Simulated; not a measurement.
# C₃H₇O₂+: single points with varied inputs

Aim: run C₃H₇O₂+ under a spread of inputs, and see what each costs and gives.

Method: the settings change from run to run; program: unnamed code, Gaussian basis.

### 1 The geometry

An earlier PBE0-D4 in a triple-zeta def2 set relaxation fixed the geometry.

12 atoms, charge 1, spin multiplicity 1.

Atoms are counted from 1 here; the program's logs count them from 0.

Bond lengths: C1–O2 1.463 Å, C1–H6 1.088 Å, C1–H7 1.088 Å, C1–H8 1.084 Å, O2–C3 1.259 Å, C3–C4 1.471 Å, C3–O5 1.287 Å, C4–H9 1.095 Å, C4–H10 1.095 Å, C4–H11 1.087 Å, O5–H12 0.970 Å. Angles: O2–C1–H6 108.9°, O2–C1–H7 108.8°, O2–C1–H8 104.3°, H6–C1–H7 111.3°, H6–C1–H8 111.6°, H7–C1–H8 111.6°, C1–O2–C3 121.1°, O2–C3–C4 119.1°, O2–C3–O5 117.7°, C4–C3–O5 123.2°, C3–C4–H9 109.4°, C3–C4–H10 109.4°, C3–C4–H11 110.4°, H9–C4–H10 107.8°, H9–C4–H11 109.9°, H10–C4–H11 109.9°, C3–O5–H12 113.4°.

### 2 BLYP/6-31G

This run has density fitting with def2-universal-jkfit, a grid of angular degree 23, D3(BJ) with three-body dispersion.

Input file in.yaml:

```yaml
crystal:
  periodic: [false, false, false]
  atoms:
    - {symbol: C, position_ang: [-1.735897, 0.943237, 0.215307]}
    - {symbol: O, position_ang: [-0.877214, -0.157553, -0.222649]}
    - {symbol: C, position_ang: [0.364226, -0.137611, -0.013752]}
    - {symbol: C, position_ang: [1.185480, -1.268763, -0.473152]}
    - {symbol: O, position_ang: [0.852016, 0.884137, 0.597704]}
    - {symbol: H, position_ang: [-1.661005, 1.039206, 1.296593]}
    - {symbol: H, position_ang: [-1.419914, 1.855788, -0.286176]}
    - {symbol: H, position_ang: [-2.731897, 0.643304, -0.091309]}
    - {symbol: H, position_ang: [1.699975, -1.715786, 0.383380]}
    - {symbol: H, position_ang: [1.947509, -0.905158, -1.169779]}
    - {symbol: H, position_ang: [0.564401, -2.015145, -0.961699]}
    - {symbol: H, position_ang: [1.812319, 0.834344, 0.725522]}
basis:
  gaussian: {orbitals: 6-31G, fitting: {mean_field: def2-universal-jkfit}, final_grid: {core_spheres: 8, valence_spheres: 7, degree: 23}}
total_charge: 1
hamiltonian: {xc: {name: BLYP}, dispersion: d3bjatm}
output: {forces: true}
```

Command:

```bash
> dft run in.yaml --threads 2 --pin off --events-out ev --progress --plain --max-ram 32768MiB --backend cpu
```

The program printed (excerpt; [...] marks lines left out):

```text
Functional definition: BLYP
  name "BLYP"
  cite "Becke, Phys. Rev. A 38, 3098 (1988) doi:10.1103/PhysRevA.38.3098"
  cite "Lee, Yang & Parr, Phys. Rev. B 37, 785 (1988) doi:10.1103/PhysRevB.37.785"
[...]
505 factors; integrals over basis functions are off by at most 4.1e-2 eV
[...]
mean field -7307.13215141 eV, -268.5321536121 hartree, gradient 3.9e-5 eV, S^2 0.000000; 0 other end points of the search recorded, 0 dependent functions left out
[...]
reference -7307.13233956 eV, -268.5321605266 hartree; 20, 20 occupied and 39, 39 virtual orbitals, 505 factors
Total energy: -7307.53575414 eV, -268.5469857392 hartree
Atom 0 at    -1.735897     0.943237     0.215307 Å, force    -1.097113     0.850119     0.270708 eV/Å
Atom 1 at    -0.877214    -0.157553    -0.222649 Å, force    -1.833175    -0.980947    -0.804699 eV/Å
Atom 2 at     0.364226    -0.137611    -0.013752 Å, force     1.136098    -1.886668    -0.804022 eV/Å
Atom 3 at     1.185480    -1.268763    -0.473152 Å, force     0.164876    -0.139820    -0.046800 eV/Å
Atom 4 at     0.852016     0.884137     0.597704 Å, force     0.408024     1.951161     1.084306 eV/Å
Atom 5 at    -1.661005     1.039206     1.296593 Å, force    -0.008444     0.089436     0.327829 eV/Å
Atom 6 at    -1.419914     1.855788    -0.286176 Å, force     0.056998     0.316759    -0.112154 eV/Å
Atom 7 at    -2.731897     0.643304    -0.091309 Å, force    -0.285234    -0.037533    -0.063598 eV/Å
Atom 8 at     1.699975    -1.715786     0.383380 Å, force     0.197589    -0.260694     0.208149 eV/Å
Atom 9 at     1.947509    -0.905158    -1.169779 Å, force     0.274639    -0.009307    -0.273819 eV/Å
Atom 10 at     0.564401    -2.015145    -0.961699 Å, force    -0.117740    -0.241240    -0.144819 eV/Å
Atom 11 at     1.812319     0.834344     0.725522 Å, force     1.103483     0.348734     0.358918 eV/Å
Dipole moment:     0.480176     0.030130     0.092561 e Å
```

It took 0.4 s on 2 threads, shared host.

Largest force 2.345 eV/Å.

### 3 LC-wPBE/cc-pVTZ-DK

Options: the search for lower states set to light.

Changes to in.yaml since step 2:

```diff
@@ -16,5 +16,6 @@
 basis:
-  gaussian: {orbitals: 6-31G, fitting: {mean_field: def2-universal-jkfit}, final_grid: {core_spheres: 8, valence_spheres: 7, degree: 23}}
+  gaussian: {orbitals: cc-pVTZ-DK}
 total_charge: 1
-hamiltonian: {xc: {name: BLYP}, dispersion: d3bjatm}
+hamiltonian: {xc: {name: LC-wPBE}}
+scf: {lower_state_search: light}
 output: {forces: true}
```

The command is unchanged.

The program printed (excerpt; [...] marks lines left out):

```text
Functional definition: LC-wPBE
  name "LC-wPBE"
  cite "Vydrov & Scuseria, J. Chem. Phys. 125, 234109 (2006) doi:10.1063/1.2409292"
  cite "Heyd & Scuseria, J. Chem. Phys. 120, 7274 (2004) doi:10.1063/1.1668634"
  cite "Ernzerhof & Perdew, J. Chem. Phys. 109, 3313 (1998) doi:10.1063/1.476928"
  cite "Perdew, Burke & Ernzerhof, Phys. Rev. Lett. 77, 3865 (1996) doi:10.1103/PhysRevLett.77.3865"
  parent pbe
[...]
1249 factors; their error is unknown
398 factors; integrals over basis functions are off by at most 2.1e-5 eV
[...]
mean field -7314.57322918 eV, -268.8056081764 hartree, gradient 3.1e-5 eV, S^2 0.000000; 0 other end points of the search recorded, 0 dependent functions left out
[...]
reference -7314.57322918 eV, -268.8056081766 hartree; 20, 20 occupied and 228, 228 virtual orbitals, 1249 factors
Total energy: -7314.57322918 eV, -268.8056081766 hartree
Relativity: scalar
[...]
Atom 2 at     0.364226    -0.137611    -0.013752 Å, force    -0.131236     0.060821     0.010005 eV/Å
Atom 3 at     1.185480    -1.268763    -0.473152 Å, force     0.142547    -0.059510    -0.008371 eV/Å
Atom 4 at     0.852016     0.884137     0.597704 Å, force     0.031046    -0.066124    -0.029761 eV/Å
Atom 5 at    -1.661005     1.039206     1.296593 Å, force    -0.008778    -0.010298    -0.058879 eV/Å
Atom 6 at    -1.419914     1.855788    -0.286176 Å, force    -0.020790    -0.051984     0.023398 eV/Å
Atom 7 at    -2.731897     0.643304    -0.091309 Å, force     0.033205     0.030270     0.020342 eV/Å
Atom 8 at     1.699975    -1.715786     0.383380 Å, force    -0.058447     0.040738    -0.067414 eV/Å
Atom 9 at     1.947509    -0.905158    -1.169779 Å, force    -0.077861    -0.023200     0.054809 eV/Å
Atom 10 at     0.564401    -2.015145    -0.961699 Å, force     0.027229     0.053947     0.032456 eV/Å
Atom 11 at     1.812319     0.834344     0.725522 Å, force    -0.027854     0.003637    -0.002677 eV/Å
Dipole moment:     0.432587     0.005355     0.072052 e Å
```

It took 3.6 s on 2 threads, shared host.

Largest force 0.155 eV/Å.

### 4 RPA/def2-TZVP

This run has correlated electrons set to outside_noble_gas.

Changes to in.yaml since step 3:

```diff
@@ -16,6 +16,5 @@
 basis:
-  gaussian: {orbitals: cc-pVTZ-DK}
+  gaussian: {orbitals: def2-TZVP}
 total_charge: 1
-hamiltonian: {xc: {name: LC-wPBE}}
-scf: {lower_state_search: light}
-output: {forces: true}
+hamiltonian: {xc: {name: HF}}
+correlation: {method: rpa, electrons: outside_noble_gas}
```

Launched as before.

The program printed:

```text
Functional definition: HF
  name "HF"
  cite "Fock, Z. Phys. 61, 126 (1930) doi:10.1007/BF01340294"
  parent pbe
  exchange = exact_x
  correlation = 0
1360 factors; integrals over basis functions are off by at most 1.5e-3 eV
mean field evaluation 1: about -7267.6007 eV, gradient 5.1e1 eV
mean field evaluation 2: about -7267.8890 eV, gradient 5.1e1 eV
mean field evaluation 4: about -7272.9759 eV, gradient 5.0e0 eV
mean field evaluation 8: about -7273.0491 eV, gradient 3.1e-1 eV
mean field -7273.04944621 eV, -267.2796372981 hartree, gradient 3.8e-6 eV, S^2 0.000000; 0 other end points of the search recorded, 0 dependent functions left out
5 core orbitals not correlated: weight in the atoms' cores, before any rotation towards them, 1.000 or more for the frozen orbitals, at most 0.000 for the correlated occupied ones
reference -7273.04944621 eV, -267.2796372981 hartree; 15, 15 occupied and 177, 177 virtual orbitals, 1360 factors
Total energy: -7303.07258773 eV, -268.3829673986 hartree
```

Run time: 3.7 s. Hardware: 2 threads, shared host.

### 5 RPA/aug-pcseg-2

Set apart from the defaults: a point charge of -1.00 e beside it.

Changes to in.yaml since step 4:

```diff
@@ -16,5 +16,5 @@
 basis:
-  gaussian: {orbitals: def2-TZVP}
+  gaussian: {orbitals: aug-pcseg-2, point_charges: [{charge: -1.00, position_ang: [6.069, -0.459, 0.775]}]}
 total_charge: 1
-hamiltonian: {xc: {name: HF}}
-correlation: {method: rpa, electrons: outside_noble_gas}
+hamiltonian: {xc: {name: HSE06}}
+correlation: {method: rpa}
```

Command:

```bash
> dft run in.yaml --threads 2 --pin off --events-out ev --progress --plain --max-ram 32768MiB --backend cuda --devices 0, --max-vram 18GiB
```

The program printed (excerpt; [...] marks lines left out):

```text
Functional definition: HSE06
  name "HSE06"
  cite "Heyd, Scuseria & Ernzerhof, J. Chem. Phys. 118, 8207 (2003) doi:10.1063/1.1564060"
  cite "Krukau, Vydrov, Izmaylov & Scuseria, J. Chem. Phys. 125, 224106 (2006) doi:10.1063/1.2404663"
  cite "Heyd & Scuseria, J. Chem. Phys. 120, 7274 (2004) doi:10.1063/1.1668634"
  cite "Ernzerhof & Perdew, J. Chem. Phys. 109, 3313 (1998) doi:10.1063/1.476928"
  cite "Perdew, Burke & Ernzerhof, Phys. Rev. Lett. 77, 3865 (1996) doi:10.1103/PhysRevLett.77.3865"
  parent pbe
[...]
  # The whole range is PBE's own exchange, as in plane waves. The composition of these papers is wPBEh.
[...]
2367 factors; integrals over basis functions are off by at most 1.1e-3 eV
189 factors; integrals over basis functions are off by at most 2.0e-6 eV
[...]
mean field -7309.12486960 eV, -268.6053846550 hartree, gradient 1.5e-6 eV, S^2 0.000000; 0 other end points of the search recorded, 0 dependent functions left out
5 core orbitals not correlated: weight in the atoms' cores, before any rotation towards them, 1.000 or more for the frozen orbitals, at most 0.000 for the correlated occupied ones
reference -7274.64162993 eV, -267.3381489708 hartree; 15, 15 occupied and 371, 371 virtual orbitals, 2367 factors
Total energy: -7313.46361381 eV, -268.7648305637 hartree
```

It took 32 s on 1 × H100 (card shared with other runs) with 2 threads, shared host; peak host memory 2.2 GiB.

### 6 LC-wPBE/6-31G*

This run has charge +2, multiplicity 2, density fitting with cc-pVTZ-jkfit, high accuracy.

Changes to in.yaml since step 5:

```diff
@@ -16,5 +16,6 @@
 basis:
-  gaussian: {orbitals: aug-pcseg-2, point_charges: [{charge: -1.00, position_ang: [6.069, -0.459, 0.775]}]}
-total_charge: 1
-hamiltonian: {xc: {name: HSE06}}
-correlation: {method: rpa}
+  gaussian: {orbitals: "6-31G*", fitting: {mean_field: cc-pVTZ-jkfit}}
+total_charge: 2
+magnetization: {spin_polarized: true, initial_magnetization: 1}
+hamiltonian: {xc: {name: LC-wPBE}}
+accuracy: high
```

Command:

```bash
> dft run in.yaml --threads 2 --pin off --events-out ev --progress --plain --max-ram 32768MiB --backend cpu
```

The program printed (excerpt; [...] marks lines left out):

```text
Functional definition: LC-wPBE
  name "LC-wPBE"
  cite "Vydrov & Scuseria, J. Chem. Phys. 125, 234109 (2006) doi:10.1063/1.2409292"
  cite "Heyd & Scuseria, J. Chem. Phys. 120, 7274 (2004) doi:10.1063/1.1668634"
  cite "Ernzerhof & Perdew, J. Chem. Phys. 109, 3313 (1998) doi:10.1063/1.476928"
  cite "Perdew, Burke & Ernzerhof, Phys. Rev. Lett. 77, 3865 (1996) doi:10.1103/PhysRevLett.77.3865"
  parent pbe
[...]
605 factors; integrals over basis functions are off by at most 1.3e-1 eV
605 factors; integrals over basis functions are off by at most 9.0e-8 eV
[...]
mean field -7289.36456114 eV, -267.8792067130 hartree, gradient 7.7e-8 eV, S^2 0.759474; 2 other end points of the search recorded, 0 dependent functions left out
reference -7289.36456114 eV, -267.8792067130 hartree; 20, 19 occupied and 69, 70 virtual orbitals, 605 factors
Total energy: -7289.36456114 eV, -267.8792067130 hartree
```

Wall time 7 s (2 threads, shared host).

⟨S²⟩ 0.759.

(Continued in part 2 of 2.)

Hardware for the timed runs behind this: 2 threads (processor not recorded), plus one NVIDIA H100 GPU for one of the runs. Some GPUs were shared, and the program was a development build.
